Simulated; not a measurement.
Li3Ga2 (R-3m)

These are results of an electronic-structure code, DFT PBE, scalar-relativistic, plane waves, PAW, not measurements.

Settings: cutoff 420 eV, Γ-centred mesh 12×12×12 on the computed 5-atom cell, Gaussian smearing of 0.10 eV; no spin polarisation.

The structure is relaxed at this level of theory with its symmetry kept. Whether it is the stable form of this composition wasn't checked.

```
CELL_PARAMETERS angstrom
2.18615 1.26218 4.60501
-2.18615 1.26218 4.60501
0.00000 -2.52435 4.60501
ATOMIC_POSITIONS crystal
Li 0.40365 0.40365 0.40365
Li 0.59635 0.59635 0.59635
Li 0.00000 0.00000 0.00000
Ga 0.79931 0.79931 0.79931
Ga 0.20069 0.20069 0.20069
```

**Question.** Formation energy from the elements' standard states (uncorrected)?

**Answer.** -0.330 eV/atom.

**Question.** Density of states at the Fermi level?

**Answer.** 0.99 states/eV per cell.

**Question.** Löwdin character within 0.5 eV of the Fermi level?

**Answer.** Ga 4p 76 %, Ga 4s 8 %, unprojected 9 %.

**Question.** Bulk modulus?

**Answer.** 38 GPa.

**Question.** Its pressure derivative?

**Answer.** 4.2.

**Question.** Bader charges (e)?

**Answer.** Li (2 in the cell) 0.82, Li (1 in the cell) 0.82, Ga (2 in the cell) -1.23.

Timing: 11 of the runs behind this needed 3.3 to 94 s of wall time each (median 49 s), on one thread of Arm Neoverse V2 (where recorded). For example: PBE fixed-volume relaxation (7 runs), 41 to 70 s each; PBE cell relaxation, 85 s; PBE single point, 94 s. This isn't a like-for-like benchmark. Some hosts were shared, and the program was a development build.
